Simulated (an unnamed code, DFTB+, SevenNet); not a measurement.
## Ladder of methods for the c axis length of rhombohedral A7 Bi

Reference value: 11.796 Å (measured, low temperature, zero-point motion not removed, hexagonal setting; as tabulated in Arnaud et al. (2016), arXiv:1602.08959).

**Question.** What do GFN1-xTB as cut by DFTB+, SevenNet-0, PBE, HSE06, Hartree–Fock give, and how far is each from the reference?

**Answer.** 
```tsv
level (code)	value (Å)	difference (%)
GFN1-xTB as cut by DFTB+	11.973	+1.50
SevenNet-0	11.716	-0.68
PBE (unnamed code)	12.195	+3.38
HSE06 (unnamed code)	12.236	+3.73
Hartree–Fock (unnamed code)	22.722	+93
```

Once the reference is moved by up to 0.50 % (a margin picked here for doubts on the reference and the settings, and for temperature and zero-point motion) and values within 0.17 % count as equal, the nearest can be SevenNet-0 (-0.68 %) or GFN1-xTB as cut by DFTB+ (+1.50 %). Among them Hartree–Fock (+93 %) misses by most: its layers have come apart. The pressure stays within 0.05 GPa of zero from 61.9 to 65.0 Å³/atom, so its c axis is only loosely fixed and shows that the layers are hardly bound, not a sharp lattice constant.

The measured value isn't corrected to a static lattice, so vibrations enter the comparison.  Density-functional levels without +SOC have no spin–orbit coupling. GFN1-xTB as cut by DFTB+: the method was fitted mainly to molecules. GFN1-xTB as cut by DFTB+: codes differ in how they cut the long-range tail of xTB's charge interaction in a crystal, so the value belongs to this code. PBE, HSE06, Hartree–Fock: the cell comes from a level without a dispersion term, which matters for the spacing of layers, chains or molecules. Cutoffs and k meshes differ between the levels. The unnamed code's density-functional and Hartree–Fock values are scalar-relativistic unless marked +SOC, with PAW data made under PBE.

Machine-learned potentials (SevenNet-0) are trained on DFT data: a solid inside that data is no test of them.

Differences are worked out from the printed values.

The unnamed code is a quantum-chemistry and plane-wave program.
